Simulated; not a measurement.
According to DFT-LDA with PAW potentials, Cd in the hcp (Mg type) structure (P6_3/mmc) relaxes to a = 2.921 Å, c = 5.390 Å. Cd has 12 nearest neighbours from 2.92 Å (anticuboctahedral).

Electronic character: metallic (no gap).

Measured, for comparison: V (Å³/atom) 21.01 [static lattice; 0 K; as given in K. Lejaeghere, V. Van Speybroeck, G. Van Oost et al., Critical reviews in solid state and materials sciences (2013), arXiv:1204.2733] against 19.92. The calculation is for a static lattice.

The LDA relaxation kept the symmetry of its start. Axis ratios of metals converge slowly with the k-mesh, so a and c are less sure than the volume. Spin–orbit coupling is left out wherever it is not named.

Potentials: the earlier of the program's two PAW sets. The files were generated under PBE; for other functionals the program regenerates the frozen cores, and for LDA and PBEsol the local potential too.
